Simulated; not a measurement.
# AlH₄ (doublet): PBE, r2SCAN, PBE0, B3LYP, wB97X-V, wB97M-V over a scan of the distance Al1–H4 along a hydrogen transfer, cc-pVTZ, part 2 of 3

Gaussian basis; cc-pVTZ, all electrons in the functionals. Earlier steps stand in the parts before.

## Step 14: PBE0, 1.883 Å

in.yaml reads:

```yaml
crystal:
  periodic: [false, false, false]
  atoms:
    - {symbol: Al, position_ang: [-0.107938, 0.000000, 0.000000]}
    - {symbol: H, position_ang: [-0.900862, 1.373384, 0.000000]}
    - {symbol: H, position_ang: [-0.900862, -1.373384, 0.000000]}
    - {symbol: H, position_ang: [1.775062, 0.000000, 0.000000]}
    - {symbol: H, position_ang: [2.916062, 0.000000, 0.000000]}
basis:
  gaussian: {orbitals: cc-pVTZ}
magnetization: {spin_polarized: true, initial_magnetization: 1}
hamiltonian: {xc: {name: PBE0}}
output: {forces: true, orbitals: {seedname: orbitals}}
```

On the command line:

```sh
dft run in.yaml --threads 2 --pin off --events-out ev --progress --plain --max-ram 16896MiB --backend cuda --devices 0, --max-vram 18GiB
```

The program printed, cut to the lines that bear on the results:

```text
Functional definition: PBE0
  name "PBE0"
  cite "Adamo & Barone, J. Chem. Phys. 110, 6158 (1999) doi:10.1063/1.478522"
  cite "Perdew, Burke & Ernzerhof, Phys. Rev. Lett. 77, 3865 (1996) doi:10.1103/PhysRevLett.77.3865"
  parent pbe
[...]
525 factors; their error is unknown
[...]
mean field -6655.46734806 eV, -244.5839138034 hartree, gradient 5.6e-5 eV, S^2 0.762618; 0 other end points of the search recorded, 0 dependent functions left out
[...]
Atom 1 at    -0.900862     1.373384     0.000000 Å, force    -0.044542     0.113395     0.000000 eV/Å
Atom 2 at    -0.900862    -1.373384     0.000000 Å, force    -0.044542    -0.113395    -0.000000 eV/Å
Atom 3 at     1.775062     0.000000     0.000000 Å, force     1.039559     0.000000     0.000000 eV/Å
Atom 4 at     2.916062     0.000000     0.000000 Å, force    -1.394679     0.000000    -0.000000 eV/Å
Dipole moment:    -0.143137     0.000000    -0.000000 e Å
```

It took 2 s on 1 × H100 (card shared with other runs) with 2 threads of AMD EPYC 7R13, shared host; peak host memory 0.81 GiB.

From the report: ⟨S²⟩ of the determinant 0.763 (pure doublet: 0.75).

From 1.586 Å: -12.1 kJ/mol.

## Step 15: PBE0, 2.081 Å

in.yaml reads:

```yaml
crystal:
  periodic: [false, false, false]
  atoms:
    - {symbol: Al, position_ang: [-0.114373, 0.000000, 0.000000]}
    - {symbol: H, position_ang: [-0.907297, 1.373384, 0.000000]}
    - {symbol: H, position_ang: [-0.907297, -1.373384, 0.000000]}
    - {symbol: H, position_ang: [1.966627, 0.000000, 0.000000]}
    - {symbol: H, position_ang: [2.909627, 0.000000, 0.000000]}
basis:
  gaussian: {orbitals: cc-pVTZ}
magnetization: {spin_polarized: true, initial_magnetization: 1}
hamiltonian: {xc: {name: PBE0}}
output: {forces: true, orbitals: {seedname: orbitals}}
```

Same command.

The program printed, cut to the lines that bear on the results:

```text
Functional definition: PBE0
  name "PBE0"
  cite "Adamo & Barone, J. Chem. Phys. 110, 6158 (1999) doi:10.1063/1.478522"
  cite "Perdew, Burke & Ernzerhof, Phys. Rev. Lett. 77, 3865 (1996) doi:10.1103/PhysRevLett.77.3865"
  parent pbe
[...]
525 factors; their error is unknown
[...]
mean field -6655.81748434 eV, -244.5967810744 hartree, gradient 1.3e-5 eV, S^2 0.757360; 1 other end points of the search recorded, 0 dependent functions left out
[...]
Atom 1 at    -0.907297     1.373384     0.000000 Å, force    -0.137723     0.172277    -0.000000 eV/Å
Atom 2 at    -0.907297    -1.373384     0.000000 Å, force    -0.137723    -0.172277    -0.000000 eV/Å
Atom 3 at     1.966627     0.000000     0.000000 Å, force     2.230255     0.000000     0.000000 eV/Å
Atom 4 at     2.909627     0.000000     0.000000 Å, force    -1.986105    -0.000000    -0.000000 eV/Å
Dipole moment:    -0.009602    -0.000000     0.000000 e Å
```

Run time: 2.8 s. Hardware: 1 × H100 (card shared with other runs) with 2 threads of AMD EPYC 7R13, shared host; peak host memory 0.81 GiB.

From the report: ⟨S²⟩ of the determinant 0.757 (pure doublet: 0.75).

From 1.586 Å: -45.9 kJ/mol.

The fields below are evaluated on a grid from the run's orbitals.

Frontier orbitals at PBE0/cc-pVTZ (alpha spin), with the share of their density that lies nearest to each atom:

```
orbital  energy (eV)                                                   lies on
   HOMO        -5.21  Al1 32 %; H4, H5 about 23 % each; H2, H3 about 11 % each
   LUMO        -2.17                      Al1 56 %; H2, H3, H4 about 15 % each
```

ELF in a plane through or near 5 of the atoms.

Ten even steps from '0' (0.00) to '9' (1.00):
```
0000000000000000000000000000
0000000000000000000000000000
0000000024420000000000000000
0000003699984100000000000000
0000017999997300000000000000
0000049999998510000000000000
0000159999998522001244210000
0000049999996454237899860000
0000014799311167689999983000
0000001232276448899999995100
0000001132377448899999995100
0000014798322167689999983000
0000049999995454336899861000
0000159999998522001244200000
0000049999998510000000000000
0000017999997300000000000000
0000003799984100000000000000
0000000034320000000000000000
0000000000000000000000000000
0000000000000000000000000000
```
The map spans 9.8 Å across and 7.9 Å up, centred on the molecule. Atoms in the plane (x, y in Å): Al1 (-0.7, 0.0), H2 (-1.5, 1.4), H3 (-1.5, -1.4), H4 (1.4, 0.0), H5 (2.3, 0.0).

log10 of the density (e/Å³) in the same plane.

Ten even steps from ' ' (-4.0) to '@' (1.5):
```
                                                        
              ............                              
          ....::::::::::::......                        
        ....::----====------::......                    
        ..::----==========--::::........                
      ..::::====++****++++==----::::::::::::....        
      ..::--==++**####**++++====------------::::....    
      ..::--==++**####****++++++==++++++====----::..    
      ..::--==++******####**++++**********++====::::..  
      ..::--====++++##@@@@%%******########**++==--::..  
      ..::--====++++##@@@@%%******########**++==--::..  
      ..::--==++******####**++++**********++====::::..  
      ..::--==++**####****++++++++++++++====----::..    
      ..::--==++**####**++++====------------::::....    
      ..::::====++****++++==----::::::::::::....        
        ..::----==========--::::..........              
        ....::----====------::......                    
          ....::::::::::::......                        
              ............                              
                                                        
```
The map spans 9.8 Å across and 7.9 Å up, centred on the molecule. Atoms in the plane (x, y in Å): Al1 (-0.7, 0.0), H2 (-1.5, 1.4), H3 (-1.5, -1.4), H4 (1.4, 0.0), H5 (2.3, 0.0).

On the surface of density 0.002 e/bohr³ the electrostatic potential runs from -0.36 to 3.19 V.

The spin density lies nearest to Al1 32 %; H4, H5 about 24 % each; H2, H3 about 10 % each.

## Step 16: PBE0, 2.279 Å

in.yaml reads:

```yaml
crystal:
  periodic: [false, false, false]
  atoms:
    - {symbol: Al, position_ang: [-0.120808, 0.000000, 0.000000]}
    - {symbol: H, position_ang: [-0.913732, 1.373384, 0.000000]}
    - {symbol: H, position_ang: [-0.913732, -1.373384, 0.000000]}
    - {symbol: H, position_ang: [2.158192, 0.000000, 0.000000]}
    - {symbol: H, position_ang: [2.903192, 0.000000, 0.000000]}
basis:
  gaussian: {orbitals: cc-pVTZ}
magnetization: {spin_polarized: true, initial_magnetization: 1}
hamiltonian: {xc: {name: PBE0}}
output: {orbitals: {seedname: orbitals}}
```

Same command.

The program printed, cut to the lines that bear on the results:

```text
Functional definition: PBE0
  name "PBE0"
  cite "Adamo & Barone, J. Chem. Phys. 110, 6158 (1999) doi:10.1063/1.478522"
  cite "Perdew, Burke & Ernzerhof, Phys. Rev. Lett. 77, 3865 (1996) doi:10.1103/PhysRevLett.77.3865"
  parent pbe
[...]
525 factors; their error is unknown
[...]
mean field -6656.10147961 eV, -244.6072177081 hartree, gradient 2.6e-5 eV, S^2 0.752927; 1 other end points of the search recorded, 0 dependent functions left out
reference -6656.10151505 eV, -244.6072190104 hartree; 9, 8 occupied and 81, 82 virtual orbitals, 525 factors
Total energy: -6656.10151505 eV, -244.6072190104 hartree
```

Wall time 2.9 s (1 × H100 (card shared with other runs) with 2 threads of AMD EPYC 7R13, shared host); peak host memory 0.8 GiB.

From the report: ⟨S²⟩ of the determinant 0.753 (pure doublet: 0.75).

From 1.586 Å: -73.3 kJ/mol.

## Step 17: B3LYP, 1.586 Å

in.yaml reads:

```yaml
crystal:
  periodic: [false, false, false]
  atoms:
    - {symbol: Al, position_ang: [-0.098281, 0.000000, 0.000000]}
    - {symbol: H, position_ang: [-0.891205, 1.373384, 0.000000]}
    - {symbol: H, position_ang: [-0.891204, -1.373384, 0.000000]}
    - {symbol: H, position_ang: [1.487567, 0.000000, 0.000000]}
    - {symbol: H, position_ang: [2.925719, 0.000000, 0.000000]}
basis:
  gaussian: {orbitals: cc-pVTZ}
magnetization: {spin_polarized: true, initial_magnetization: 1}
hamiltonian: {xc: {name: B3LYP}}
```

Launched as before.

The program printed, cut to the lines that bear on the results:

```text
Functional definition: B3LYP
  name "B3LYP"
  cite "Stephens, Devlin, Chabalowski & Frisch, J. Phys. Chem. 98, 11623 (1994) doi:10.1021/j100096a001"
  cite "Becke, Phys. Rev. A 38, 3098 (1988) doi:10.1103/PhysRevA.38.3098"
  cite "Lee, Yang & Parr, Phys. Rev. B 37, 785 (1988) doi:10.1103/PhysRevB.37.785"
  cite "Vosko, Wilk & Nusair, Can. J. Phys. 58, 1200 (1980) doi:10.1139/p80-159"
[...]
525 factors; their error is unknown
[...]
mean field -6659.57849668 eV, -244.7349957286 hartree, gradient 8.7e-6 eV, S^2 0.753984; 0 other end points of the search recorded, 0 dependent functions left out
reference -6659.57874384 eV, -244.7350048116 hartree; 9, 8 occupied and 81, 82 virtual orbitals, 525 factors
Total energy: -6659.57874384 eV, -244.7350048116 hartree
```

Run time: 2.5 s. Hardware: 1 × H100 (card shared with other runs) with 2 threads of AMD EPYC 7R13, shared host; peak host memory 0.8 GiB.

From the report: ⟨S²⟩ of the determinant 0.754 (pure doublet: 0.75).

## Step 18: B3LYP, 1.685 Å

in.yaml reads:

```yaml
crystal:
  periodic: [false, false, false]
  atoms:
    - {symbol: Al, position_ang: [-0.101503, 0.000000, 0.000000]}
    - {symbol: H, position_ang: [-0.894427, 1.373384, 0.000000]}
    - {symbol: H, position_ang: [-0.894427, -1.373384, 0.000000]}
    - {symbol: H, position_ang: [1.583497, 0.000000, 0.000000]}
    - {symbol: H, position_ang: [2.922497, 0.000000, 0.000000]}
basis:
  gaussian: {orbitals: cc-pVTZ}
magnetization: {spin_polarized: true, initial_magnetization: 1}
hamiltonian: {xc: {name: B3LYP}}
```

The command is unchanged.

The program printed, cut to the lines that bear on the results:

```text
Functional definition: B3LYP
  name "B3LYP"
  cite "Stephens, Devlin, Chabalowski & Frisch, J. Phys. Chem. 98, 11623 (1994) doi:10.1021/j100096a001"
  cite "Becke, Phys. Rev. A 38, 3098 (1988) doi:10.1103/PhysRevA.38.3098"
  cite "Lee, Yang & Parr, Phys. Rev. B 37, 785 (1988) doi:10.1103/PhysRevB.37.785"
  cite "Vosko, Wilk & Nusair, Can. J. Phys. 58, 1200 (1980) doi:10.1139/p80-159"
[...]
525 factors; their error is unknown
[...]
mean field -6659.61356023 eV, -244.7362842904 hartree, gradient 4.7e-5 eV, S^2 0.755984; 0 other end points of the search recorded, 0 dependent functions left out
reference -6659.61380676 eV, -244.7362933502 hartree; 9, 8 occupied and 81, 82 virtual orbitals, 525 factors
Total energy: -6659.61380676 eV, -244.7362933502 hartree
```

It took 1.3 s on 1 × H100 (card shared with other runs) with 2 threads of AMD EPYC 7R13, shared host; peak host memory 0.8 GiB.

From the report: ⟨S²⟩ of the determinant 0.756 (pure doublet: 0.75).

From 1.586 Å: -3.4 kJ/mol.

## Step 19: B3LYP, 1.883 Å

in.yaml reads:

```yaml
crystal:
  periodic: [false, false, false]
  atoms:
    - {symbol: Al, position_ang: [-0.107938, 0.000000, 0.000000]}
    - {symbol: H, position_ang: [-0.900862, 1.373384, 0.000000]}
    - {symbol: H, position_ang: [-0.900862, -1.373384, 0.000000]}
    - {symbol: H, position_ang: [1.775062, 0.000000, 0.000000]}
    - {symbol: H, position_ang: [2.916062, 0.000000, 0.000000]}
basis:
  gaussian: {orbitals: cc-pVTZ}
magnetization: {spin_polarized: true, initial_magnetization: 1}
hamiltonian: {xc: {name: B3LYP}}
```

Launched as before.

The program printed, cut to the lines that bear on the results:

```text
Functional definition: B3LYP
  name "B3LYP"
  cite "Stephens, Devlin, Chabalowski & Frisch, J. Phys. Chem. 98, 11623 (1994) doi:10.1021/j100096a001"
  cite "Becke, Phys. Rev. A 38, 3098 (1988) doi:10.1103/PhysRevA.38.3098"
  cite "Lee, Yang & Parr, Phys. Rev. B 37, 785 (1988) doi:10.1103/PhysRevB.37.785"
  cite "Vosko, Wilk & Nusair, Can. J. Phys. 58, 1200 (1980) doi:10.1139/p80-159"
[...]
525 factors; their error is unknown
[...]
mean field -6659.69894525 eV, -244.7394221320 hartree, gradient 4.5e-6 eV, S^2 0.759718; 0 other end points of the search recorded, 0 dependent functions left out
reference -6659.69918954 eV, -244.7394311092 hartree; 9, 8 occupied and 81, 82 virtual orbitals, 525 factors
Total energy: -6659.69918954 eV, -244.7394311092 hartree
```

Run time: 1.9 s. Hardware: 1 × H100 (card shared with other runs) with 2 threads of AMD EPYC 7R13, shared host; peak host memory 0.8 GiB.

From the report: ⟨S²⟩ of the determinant 0.760 (pure doublet: 0.75).

From 1.586 Å: -11.6 kJ/mol.

## Step 20: B3LYP, 2.081 Å

in.yaml reads:

```yaml
crystal:
  periodic: [false, false, false]
  atoms:
    - {symbol: Al, position_ang: [-0.114373, 0.000000, 0.000000]}
    - {symbol: H, position_ang: [-0.907297, 1.373384, 0.000000]}
    - {symbol: H, position_ang: [-0.907297, -1.373384, 0.000000]}
    - {symbol: H, position_ang: [1.966627, 0.000000, 0.000000]}
    - {symbol: H, position_ang: [2.909627, 0.000000, 0.000000]}
basis:
  gaussian: {orbitals: cc-pVTZ}
magnetization: {spin_polarized: true, initial_magnetization: 1}
hamiltonian: {xc: {name: B3LYP}}
```

The command is unchanged.

The program printed, cut to the lines that bear on the results:

```text
Functional definition: B3LYP
  name "B3LYP"
  cite "Stephens, Devlin, Chabalowski & Frisch, J. Phys. Chem. 98, 11623 (1994) doi:10.1021/j100096a001"
  cite "Becke, Phys. Rev. A 38, 3098 (1988) doi:10.1103/PhysRevA.38.3098"
  cite "Lee, Yang & Parr, Phys. Rev. B 37, 785 (1988) doi:10.1103/PhysRevB.37.785"
  cite "Vosko, Wilk & Nusair, Can. J. Phys. 58, 1200 (1980) doi:10.1139/p80-159"
[...]
525 factors; their error is unknown
[...]
mean field -6660.04592097 eV, -244.7521732543 hartree, gradient 8.2e-5 eV, S^2 0.756117; 1 other end points of the search recorded, 0 dependent functions left out
reference -6660.04616884 eV, -244.7521823634 hartree; 9, 8 occupied and 81, 82 virtual orbitals, 525 factors
Total energy: -6660.04616884 eV, -244.7521823634 hartree
```

Run time: 2.5 s. Hardware: 1 × H100 (card shared with other runs) with 2 threads of AMD EPYC 7R13, shared host; peak host memory 0.8 GiB.

From the report: ⟨S²⟩ of the determinant 0.756 (pure doublet: 0.75).

From 1.586 Å: -45.1 kJ/mol.

## Step 21: B3LYP, 2.279 Å

in.yaml reads:

```yaml
crystal:
  periodic: [false, false, false]
  atoms:
    - {symbol: Al, position_ang: [-0.120808, 0.000000, 0.000000]}
    - {symbol: H, position_ang: [-0.913732, 1.373384, 0.000000]}
    - {symbol: H, position_ang: [-0.913732, -1.373384, 0.000000]}
    - {symbol: H, position_ang: [2.158192, 0.000000, 0.000000]}
    - {symbol: H, position_ang: [2.903192, 0.000000, 0.000000]}
basis:
  gaussian: {orbitals: cc-pVTZ}
magnetization: {spin_polarized: true, initial_magnetization: 1}
hamiltonian: {xc: {name: B3LYP}}
```

Launched as before.

The program printed, cut to the lines that bear on the results:

```text
Functional definition: B3LYP
  name "B3LYP"
  cite "Stephens, Devlin, Chabalowski & Frisch, J. Phys. Chem. 98, 11623 (1994) doi:10.1021/j100096a001"
  cite "Becke, Phys. Rev. A 38, 3098 (1988) doi:10.1103/PhysRevA.38.3098"
  cite "Lee, Yang & Parr, Phys. Rev. B 37, 785 (1988) doi:10.1103/PhysRevB.37.785"
  cite "Vosko, Wilk & Nusair, Can. J. Phys. 58, 1200 (1980) doi:10.1139/p80-159"
[...]
525 factors; their error is unknown
[...]
mean field -6660.34291607 eV, -244.7630876231 hartree, gradient 3.8e-6 eV, S^2 0.752678; 1 other end points of the search recorded, 0 dependent functions left out
reference -6660.34317470 eV, -244.7630971275 hartree; 9, 8 occupied and 81, 82 virtual orbitals, 525 factors
Total energy: -6660.34317470 eV, -244.7630971275 hartree
```

Wall time 1.7 s (1 × H100 (card shared with other runs) with 2 threads of AMD EPYC 7R13, shared host); peak host memory 0.8 GiB.

From the report: ⟨S²⟩ of the determinant 0.753 (pure doublet: 0.75).

From 1.586 Å: -73.8 kJ/mol.

## Step 22: wB97X-V, 1.586 Å

in.yaml reads:

```yaml
crystal:
  periodic: [false, false, false]
  atoms:
    - {symbol: Al, position_ang: [-0.098281, 0.000000, 0.000000]}
    - {symbol: H, position_ang: [-0.891205, 1.373384, 0.000000]}
    - {symbol: H, position_ang: [-0.891204, -1.373384, 0.000000]}
    - {symbol: H, position_ang: [1.487567, 0.000000, 0.000000]}
    - {symbol: H, position_ang: [2.925719, 0.000000, 0.000000]}
basis:
  gaussian: {orbitals: cc-pVTZ}
magnetization: {spin_polarized: true, initial_magnetization: 1}
hamiltonian: {xc: {name: wB97X-V}}
```

Launched as before.

The program printed, cut to the lines that bear on the results:

```text
Functional definition: wB97X-V
  name "wB97X-V"
  cite "Mardirossian & Head-Gordon, Phys. Chem. Chem. Phys. 16, 9904 (2014) doi:10.1039/C3CP54374A"
  cite "Becke, J. Chem. Phys. 107, 8554 (1997) doi:10.1063/1.475007"
  cite "Vydrov & Van Voorhis, J. Chem. Phys. 133, 244103 (2010) doi:10.1063/1.3521275"
[...]
      + integral(e_c_pw_opposite_spin*poly(b97_u_opposite, cos0, cos1)) + vv10(b, c)
522 factors; their error is unknown
147 factors; integrals over basis functions are off by at most 3.2e-5 eV
[...]
mean field -6657.47836469 eV, -244.6578173016 hartree, gradient 3.4e-5 eV, S^2 0.754751; 0 other end points of the search recorded, 0 dependent functions left out
reference -6657.47836345 eV, -244.6578172559 hartree; 9, 8 occupied and 81, 82 virtual orbitals, 522 factors
Total energy: -6657.47836345 eV, -244.6578172559 hartree
```

It took 3.8 s on 1 × H100 (card shared with other runs) with 2 threads of AMD EPYC 7R13, shared host; peak host memory 0.85 GiB.

From the report: ⟨S²⟩ of the determinant 0.755 (pure doublet: 0.75).

## Step 23: wB97X-V, 1.685 Å

in.yaml reads:

```yaml
crystal:
  periodic: [false, false, false]
  atoms:
    - {symbol: Al, position_ang: [-0.101503, 0.000000, 0.000000]}
    - {symbol: H, position_ang: [-0.894427, 1.373384, 0.000000]}
    - {symbol: H, position_ang: [-0.894427, -1.373384, 0.000000]}
    - {symbol: H, position_ang: [1.583497, 0.000000, 0.000000]}
    - {symbol: H, position_ang: [2.922497, 0.000000, 0.000000]}
basis:
  gaussian: {orbitals: cc-pVTZ}
magnetization: {spin_polarized: true, initial_magnetization: 1}
hamiltonian: {xc: {name: wB97X-V}}
```

Launched as before.

The program printed, cut to the lines that bear on the results:

```text
Functional definition: wB97X-V
  name "wB97X-V"
  cite "Mardirossian & Head-Gordon, Phys. Chem. Chem. Phys. 16, 9904 (2014) doi:10.1039/C3CP54374A"
  cite "Becke, J. Chem. Phys. 107, 8554 (1997) doi:10.1063/1.475007"
  cite "Vydrov & Van Voorhis, J. Chem. Phys. 133, 244103 (2010) doi:10.1063/1.3521275"
[...]
      + integral(e_c_pw_opposite_spin*poly(b97_u_opposite, cos0, cos1)) + vv10(b, c)
522 factors; their error is unknown
147 factors; integrals over basis functions are off by at most 3.8e-5 eV
[...]
mean field -6657.48725297 eV, -244.6581439397 hartree, gradient 3.6e-5 eV, S^2 0.757636; 0 other end points of the search recorded, 0 dependent functions left out
reference -6657.48725170 eV, -244.6581438929 hartree; 9, 8 occupied and 81, 82 virtual orbitals, 522 factors
Total energy: -6657.48725170 eV, -244.6581438929 hartree
```

Run time: 3.5 s. Hardware: 1 × H100 (card shared with other runs) with 2 threads of AMD EPYC 7R13, shared host; peak host memory 0.84 GiB.

From the report: ⟨S²⟩ of the determinant 0.758 (pure doublet: 0.75).

From 1.586 Å: -0.9 kJ/mol.

## Step 24: wB97X-V, 1.883 Å

in.yaml reads:

```yaml
crystal:
  periodic: [false, false, false]
  atoms:
    - {symbol: Al, position_ang: [-0.107938, 0.000000, 0.000000]}
    - {symbol: H, position_ang: [-0.900862, 1.373384, 0.000000]}
    - {symbol: H, position_ang: [-0.900862, -1.373384, 0.000000]}
    - {symbol: H, position_ang: [1.775062, 0.000000, 0.000000]}
    - {symbol: H, position_ang: [2.916062, 0.000000, 0.000000]}
basis:
  gaussian: {orbitals: cc-pVTZ}
magnetization: {spin_polarized: true, initial_magnetization: 1}
hamiltonian: {xc: {name: wB97X-V}}
```

Same command.

The program printed, cut to the lines that bear on the results:

```text
Functional definition: wB97X-V
  name "wB97X-V"
  cite "Mardirossian & Head-Gordon, Phys. Chem. Chem. Phys. 16, 9904 (2014) doi:10.1039/C3CP54374A"
  cite "Becke, J. Chem. Phys. 107, 8554 (1997) doi:10.1063/1.475007"
  cite "Vydrov & Van Voorhis, J. Chem. Phys. 133, 244103 (2010) doi:10.1063/1.3521275"
[...]
      + integral(e_c_pw_opposite_spin*poly(b97_u_opposite, cos0, cos1)) + vv10(b, c)
522 factors; their error is unknown
147 factors; integrals over basis functions are off by at most 4.8e-5 eV
[...]
mean field -6657.51946954 eV, -244.6593278769 hartree, gradient 6.7e-5 eV, S^2 0.763718; 0 other end points of the search recorded, 0 dependent functions left out
reference -6657.51946838 eV, -244.6593278343 hartree; 9, 8 occupied and 81, 82 virtual orbitals, 522 factors
Total energy: -6657.51946838 eV, -244.6593278343 hartree
```

It took 2.1 s on 1 × H100 (card shared with other runs) with 2 threads of AMD EPYC 7R13, shared host; peak host memory 0.84 GiB.

From the report: ⟨S²⟩ of the determinant 0.764 (pure doublet: 0.75).

From 1.586 Å: -4.0 kJ/mol.

[end of part 2 of 3]
